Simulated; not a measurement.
With PBE+D3(BJ) in a plane-wave PAW code, Rb in the bcc (W type) structure (Im-3m) relaxes to a = 5.558 Å.

Electronic character: metallic (no gap).

An equation-of-state fit gives a bulk modulus of 3.2 GPa. The relaxed-ion elastic constants in GPa are C11 = 3.5, C12 = 2.9, C44 = 2.3. The elastic constants imply a Debye temperature near 60.2 K.

Measured, for comparison: a (Å) 5.576 [static lattice; 0 K; as given in Gábor I. Csonka, John P. Perdew, Adrienn Ruzsinszky et al., Physical Review B (2009), arXiv:0903.4037] against 5.558; B₀ (GPa) 2.9 [static lattice; 0 K; sources disagree; as given in H. Levämäki, M. P. J. Punkkinen, K. Kokko et al., Physical Review B (2014), arXiv:1402.3671] against 3.2; C11 (GPa) 3.4 [temperature not stated; as given in arXiv:1601.06701] against 3.5. The calculation is for a static lattice.

The cell was relaxed with PBE+D3(BJ) under the symmetry of its start. The pairwise dispersion correction was not fitted to metals. As this level gives no gap, shear constants depend on the k-mesh and smearing (Fermi–Dirac, 0.1 eV here). Spin–orbit coupling is left out wherever it is not named.

Potentials: the later of the program's two PAW sets.
